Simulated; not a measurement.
According to plane-wave PAW PBEsol, RbBr in the rock salt structure (Fm-3m) relaxes to a = 6.844 Å. Rb has 6 nearest neighbours from 3.42 Å (octahedral); Br has 6 nearest neighbours from 3.42 Å (octahedral). Its formation energy from the elements is -168 kJ/mol of atoms, with no fitted shifts.

The Kohn–Sham gap is 4.22 eV (direct). The valence maximum lies at Γ and the conduction minimum at Γ. The screened hybrid HSE06 puts the gap at 5.54 eV. Gap from PBEsol with spin–orbit coupling: 4.06 eV. Electrons at the band edge weigh 0.36 mₑ (isotropic).

The bulk modulus is 13.9 GPa. The relaxed-ion elastic constants in GPa are C11 = 33.4, C12 = 4.2, C44 = 4.0. The elastic constants imply a Debye temperature near 138 K. Perturbation theory gives ε∞ = 2.59. Born charges are Rb +1.16, Br -1.16 e.

Measured, for comparison: gap (eV) 7.20 [temperature not stated; as given in arXiv:cond-mat/9809176] against 4.22 (4.06 with spin–orbit coupling); HSE06 5.54; a (Å) 6.822 [0 K or low temperature; as given in Klaus Doll, Hermann Stoll, Physical review. B, Condensed matter (1998), arXiv:cond-mat/9801031] against 6.844; B₀ (GPa) 16.0 [0 K or low temperature; 4 K; as given in Klaus Doll, Hermann Stoll, Physical review. B, Condensed matter (1998), arXiv:cond-mat/9801031] against 13.9. The calculation is for a static lattice.

The cell was relaxed with PBEsol under the symmetry of its start. The references are the lowest solids computed at this level, not always the standard phases. Spin–orbit coupling is left out wherever it is not named.

Potentials: the later of the program's two PAW sets.
